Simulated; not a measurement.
# AlSi₂H₇: one molecule under many settings, part 2 of 2

Gaussian basis; the settings change from run to run. The steps go on from the part before.

### 6 PBE0-DH/ANO-RCC-VTZP

in.yaml

```yaml
crystal:
  periodic: [false, false, false]
  atoms:
    - {symbol: Al, position_ang: [-1.930657, 0.645703, -0.864367]}
    - {symbol: Si, position_ang: [0.477755, 0.751163, -0.445675]}
    - {symbol: Si, position_ang: [1.112284, -1.017903, 0.953432]}
    - {symbol: H, position_ang: [-2.495519, -0.208329, -2.078278]}
    - {symbol: H, position_ang: [-2.945863, 1.378639, 0.112463]}
    - {symbol: H, position_ang: [0.876919, 2.021220, 0.228839]}
    - {symbol: H, position_ang: [1.273580, 0.634589, -1.702832]}
    - {symbol: H, position_ang: [2.570212, -1.000129, 1.249615]}
    - {symbol: H, position_ang: [0.367723, -0.938239, 2.240409]}
    - {symbol: H, position_ang: [0.776664, -2.317715, 0.309394]}
basis:
  gaussian: {orbitals: ANO-RCC-VTZP}
hamiltonian: {xc: {name: PBE0-DH}}
output: {forces: true}
```

Started as:

```bash
$ dft run in.yaml --threads 2 --pin off --events-out ev --progress --plain --max-ram 4352MiB
```

The log of the run, shortened:

```text
Functional definition: PBE0-DH
  name "PBE0-DH"
  cite "Brémond & Adamo, J. Chem. Phys. 135, 024106 (2011) doi:10.1063/1.3604569"
  cite "Perdew, Burke & Ernzerhof, Phys. Rev. Lett. 77, 3865 (1996) doi:10.1103/PhysRevLett.77.3865"
[...]
1182 factors; integrals over basis functions are off by at most 8.0e-4 eV
[...]
mean field -22498.35590256 eV, -826.7993294858 hartree, gradient 5.9e-6 eV, S^2 0.000000; 0 other end points of the search recorded, 0 dependent functions left out
15 core orbitals not correlated: weight in the atoms' cores, before any rotation towards them, 1.000 or more for the frozen orbitals, at most 0.000 for the correlated occupied ones
reference -22498.35593422 eV, -826.7993306491 hartree; 9, 9 occupied and 176, 176 virtual orbitals, 1182 factors
second order -11.67660796 eV of doubles, -0.00000000 eV of singles
[...]
Relativity: scalar
Atom 0 at    -1.930657     0.645703    -0.864367 Å, force    -0.065506    -0.003548    -0.010815 eV/Å
Atom 1 at     0.477755     0.751163    -0.445675 Å, force     0.050795     0.038755    -0.017307 eV/Å
Atom 2 at     1.112284    -1.017903     0.953432 Å, force     0.029759    -0.054636     0.044892 eV/Å
Atom 3 at    -2.495519    -0.208329    -2.078278 Å, force     0.030346     0.051873     0.067958 eV/Å
Atom 4 at    -2.945863     1.378639     0.112463 Å, force     0.056341    -0.040121    -0.058846 eV/Å
Atom 5 at     0.876919     2.021220     0.228839 Å, force    -0.024661    -0.076814    -0.043639 eV/Å
Atom 6 at     1.273580     0.634589    -1.702832 Å, force    -0.049191     0.009910     0.076556 eV/Å
Atom 7 at     2.570212    -1.000129     1.249615 Å, force    -0.100657    -0.001410    -0.020366 eV/Å
Atom 8 at     0.367723    -0.938239     2.240409 Å, force     0.049969    -0.006854    -0.082216 eV/Å
Atom 9 at     0.776664    -2.317715     0.309394 Å, force     0.022804     0.082844     0.043784 eV/Å
Dipole moment:    -0.027931     0.050613    -0.042066 e Å
```

Run time: 36 s. Hardware: 2 threads of Intel Xeon Platinum 8488C, shared host; peak memory 0.74 GiB.

Largest force 0.103 eV/Å, dipole 0.34 D.

### 7 RPA/aug-pcseg-2

Set apart from the defaults: charge -1, multiplicity 2, atoms shaken by 0.15 Å.

in.yaml

```yaml
crystal:
  periodic: [false, false, false]
  atoms:
    - {symbol: Al, position_ang: [-1.803616, 0.839921, -0.635528]}
    - {symbol: Si, position_ang: [0.653299, 0.634799, -0.495717]}
    - {symbol: Si, position_ang: [0.815736, -0.998174, 0.893793]}
    - {symbol: H, position_ang: [-2.624940, -0.070920, -1.901074]}
    - {symbol: H, position_ang: [-2.828839, 1.519650, 0.222279]}
    - {symbol: H, position_ang: [0.852859, 2.245418, -0.002993]}
    - {symbol: H, position_ang: [1.422242, 0.909274, -1.447701]}
    - {symbol: H, position_ang: [2.434645, -1.056137, 1.084827]}
    - {symbol: H, position_ang: [0.521044, -1.158535, 2.192172]}
    - {symbol: H, position_ang: [0.763365, -2.227999, 0.315681]}
basis:
  gaussian: {orbitals: aug-pcseg-2}
total_charge: -1
magnetization: {spin_polarized: true, initial_magnetization: 1}
hamiltonian: {xc: {name: HF}}
correlation: {method: rpa}
```

Launched as before.

The log of the run, shortened:

```text
Functional definition: HF
  name "HF"
  cite "Fock, Z. Phys. 61, 126 (1930) doi:10.1007/BF01340294"
  parent pbe
[...]
1891 factors; integrals over basis functions are off by at most 1.3e-3 eV
[...]
mean field -22414.99751737 eV, -823.7359653323 hartree, gradient 2.7e-6 eV, S^2 0.768520; 8 other end points of the search recorded, 0 dependent functions left out
15 core orbitals not correlated: weight in the atoms' cores, before any rotation towards them, 1.000 or more for the frozen orbitals, at most 0.000 for the correlated occupied ones
reference -22414.99751737 eV, -823.7359653323 hartree; 10, 9 occupied and 286, 287 virtual orbitals, 1891 factors
Total energy: -22428.89819369 eV, -824.2468057650 hartree
```

Run time: 60 s. Hardware: 2 threads of Intel Xeon Platinum 8488C, shared host; peak memory 1.4 GiB.

⟨S²⟩ 0.769.

### 8 SPW92/def2-TZVPD

Set apart from the defaults: multiplicity 3.

in.yaml

```yaml
crystal:
  periodic: [false, false, false]
  atoms:
    - {symbol: Al, position_ang: [-1.930657, 0.645703, -0.864367]}
    - {symbol: Si, position_ang: [0.477755, 0.751163, -0.445675]}
    - {symbol: Si, position_ang: [1.112284, -1.017903, 0.953432]}
    - {symbol: H, position_ang: [-2.495519, -0.208329, -2.078278]}
    - {symbol: H, position_ang: [-2.945863, 1.378639, 0.112463]}
    - {symbol: H, position_ang: [0.876919, 2.021220, 0.228839]}
    - {symbol: H, position_ang: [1.273580, 0.634589, -1.702832]}
    - {symbol: H, position_ang: [2.570212, -1.000129, 1.249615]}
    - {symbol: H, position_ang: [0.367723, -0.938239, 2.240409]}
    - {symbol: H, position_ang: [0.776664, -2.317715, 0.309394]}
basis:
  gaussian: {orbitals: def2-TZVPD}
magnetization: {spin_polarized: true, initial_magnetization: 2}
hamiltonian: {xc: {name: SPW92}}
```

The command is unchanged.

The log of the run:

```text
Functional definition: SPW92
  name "SPW92"
  cite "Dirac, Proc. Camb. Phil. Soc. 26, 376 (1930) doi:10.1017/S0305004100016108"
  cite "Slater, Phys. Rev. 81, 385 (1951) doi:10.1103/PhysRev.81.385"
  cite "Perdew & Wang, Phys. Rev. B 45, 13244 (1992) doi:10.1103/PhysRevB.45.13244"
  exchange = slater_x
  correlation = pw_c
1171 factors; their error is unknown
mean field evaluation 1: about -22367.0640 eV, gradient 1.5e1 eV
mean field evaluation 2: about -22367.7272 eV, gradient 1.2e1 eV
mean field evaluation 4: about -22368.9954 eV, gradient 9.1e-1 eV
mean field evaluation 8: about -22368.9995 eV, gradient 4.4e-2 eV
mean field evaluation 16: about -22368.9866 eV, gradient 9.1e-5 eV
mean field evaluation 32: about -22365.2835 eV, gradient 4.3e0 eV
mean field -22368.98656590 eV, -822.0450940532 hartree, gradient 2.3e-5 eV, S^2 2.002546; 5 other end points of the search recorded, 0 dependent functions left out
reference -22368.98662744 eV, -822.0450963149 hartree; 25, 23 occupied and 167, 169 virtual orbitals, 1171 factors
Total energy: -22368.98662744 eV, -822.0450963149 hartree
```

Run time: 4.7 s. Hardware: 2 threads of Intel Xeon Platinum 8488C, shared host; peak memory 0.38 GiB.

⟨S²⟩ 2.003.

### 9 LC-wPBE/6-31G*

This run has finite nuclei.

Changes to in.yaml since step 8:

```diff
@@ -14,4 +14,3 @@
 basis:
-  gaussian: {orbitals: def2-TZVPD}
-magnetization: {spin_polarized: true, initial_magnetization: 2}
-hamiltonian: {xc: {name: SPW92}}
+  gaussian: {orbitals: "6-31G*", nuclear_model: gaussian}
+hamiltonian: {xc: {name: LC-wPBE}}
```

The command is unchanged.

The log of the run, shortened:

```text
Functional definition: LC-wPBE
  name "LC-wPBE"
  cite "Vydrov & Scuseria, J. Chem. Phys. 125, 234109 (2006) doi:10.1063/1.2409292"
  cite "Heyd & Scuseria, J. Chem. Phys. 120, 7274 (2004) doi:10.1063/1.1668634"
  cite "Ernzerhof & Perdew, J. Chem. Phys. 109, 3313 (1998) doi:10.1063/1.476928"
  cite "Perdew, Burke & Ernzerhof, Phys. Rev. Lett. 77, 3865 (1996) doi:10.1103/PhysRevLett.77.3865"
  parent pbe
[...]
932 factors; their error is unknown
336 factors; integrals over basis functions are off by at most 1.5e-5 eV
[...]
mean field -22456.81444794 eV, -825.2727091864 hartree, gradient 3.4e-5 eV, S^2 0.000000; 0 other end points of the search recorded, 0 dependent functions left out
reference -22456.81444795 eV, -825.2727091867 hartree; 24, 24 occupied and 47, 47 virtual orbitals, 932 factors
Total energy: -22456.81444795 eV, -825.2727091867 hartree
```

Run time: 1.2 s. Hardware: 2 threads of Intel Xeon Platinum 8488C, shared host.

### 10 r2SCAN0/def2-TZVPD

Options: finite nuclei, the search for lower states set to full.

Changes to in.yaml since step 9:

```diff
@@ -14,3 +14,5 @@
 basis:
-  gaussian: {orbitals: "6-31G*", nuclear_model: gaussian}
-hamiltonian: {xc: {name: LC-wPBE}}
+  gaussian: {orbitals: def2-TZVPD, nuclear_model: gaussian}
+hamiltonian: {xc: {name: r2SCAN0}}
+scf: {lower_state_search: full}
+output: {forces: true}
```

The command is unchanged.

The log of the run, shortened:

```text
Functional definition: r2SCAN0
  name "r2SCAN0"
  cite "Bursch, Neugebauer, Ehlert & Grimme, J. Chem. Phys. 156, 134105 (2022) doi:10.1063/5.0086040"
  cite "Furness, Kaplan, Ning, Perdew & Sun, J. Phys. Chem. Lett. 11, 8208 (2020) doi:10.1021/acs.jpclett.0c02405"
  cite "Furness, Kaplan, Ning, Perdew & Sun, J. Phys. Chem. Lett. 11, 9248 (2020) doi:10.1021/acs.jpclett.0c03077"
  parent r2scan
[...]
1243 factors; their error is unknown
[...]
mean field -22463.47254625 eV, -825.5173897861 hartree, gradient 8.2e-6 eV, S^2 0.000000; 0 other end points of the search recorded, 0 dependent functions left out
[...]
reference -22463.47256171 eV, -825.5173903542 hartree; 24, 24 occupied and 168, 168 virtual orbitals, 1243 factors
Total energy: -22463.47256171 eV, -825.5173903542 hartree
Atom 0 at    -1.930657     0.645703    -0.864367 Å, force    -0.062895    -0.006002    -0.008588 eV/Å
Atom 1 at     0.477755     0.751163    -0.445675 Å, force     0.060805     0.049595    -0.023029 eV/Å
Atom 2 at     1.112284    -1.017903     0.953432 Å, force     0.024310    -0.055594     0.044453 eV/Å
Atom 3 at    -2.495519    -0.208329    -2.078278 Å, force     0.029322     0.049845     0.068108 eV/Å
Atom 4 at    -2.945863     1.378639     0.112463 Å, force     0.055024    -0.041118    -0.057272 eV/Å
Atom 5 at     0.876919     2.021220     0.228839 Å, force    -0.024506    -0.091188    -0.047708 eV/Å
Atom 6 at     1.273580     0.634589    -1.702832 Å, force    -0.052848     0.008811     0.091012 eV/Å
Atom 7 at     2.570212    -1.000129     1.249615 Å, force    -0.117672    -0.004686    -0.021625 eV/Å
Atom 8 at     0.367723    -0.938239     2.240409 Å, force     0.060573    -0.008947    -0.098601 eV/Å
Atom 9 at     0.776664    -2.317715     0.309394 Å, force     0.027887     0.099283     0.053250 eV/Å
Dipole moment:    -0.023129     0.049031    -0.039950 e Å
```

It took 8 s on 2 threads of Intel Xeon Platinum 8488C, shared host; peak memory 0.52 GiB.

Largest force 0.120 eV/Å, dipole 0.32 D.

### 11 All runs side by side

```tsv
level	charge	multiplicity	geometry	functions	energy (eV)	time
HSE06/def2-SVPD	0	1	relaxed	128	-22447.958	2.7 s
CAM-B3LYP/ANO-RCC-VTZP	1	2	shaken	200	-22501.636	16 s
revPBE0/aug-pcseg-2	0	1	shaken	311	-22461.962	11 s
B2GP-PLYP/pcseg-2	0	1	shaken	200	-22452.573	73 s
PBE0-DH/ANO-RCC-VTZP	0	1	relaxed	200	-22499.816	36 s
RPA/aug-pcseg-2	-1	2	shaken	311	-22428.898	60 s
SPW92/def2-TZVPD	0	3	relaxed	192	-22368.987	4.7 s
LC-wPBE/6-31G*	0	1	relaxed	71	-22456.814	1.2 s
r2SCAN0/def2-TZVPD	0	1	relaxed	192	-22463.473	8 s
```

### 12 What came out

What follows sums up all 2 parts.

| quantity | value |
| --- | --- |
| runs | 9 |
| quickest | LC-wPBE/6-31G*, 1.2 s |
| slowest | B2GP-PLYP/pcseg-2, 73 s |
| spread of total energies, same state and geometry | 51.9 eV |
| dipole, same state and geometry | 0.29 to 0.34 D |

In words: Run time spans a factor of 61, from LC-wPBE/6-31G* to B2GP-PLYP/pcseg-2. The jobs differ in tasks and options as well as level. The totals spread over 52 eV; they can't be compared across methods or bases. Some of these runs are scalar-relativistic and others not, which shifts the totals of all-electron atoms past neon by eV; core potentials, where a basis has them, take the core out of the total altogether. At the PBE0-D4/def2-TZVP geometry and in the same state, runs without warnings or point charges leave forces up to 0.13 eV/Å (HSE06/def2-SVPD), against 1.9 eV/Å where the atoms were moved.
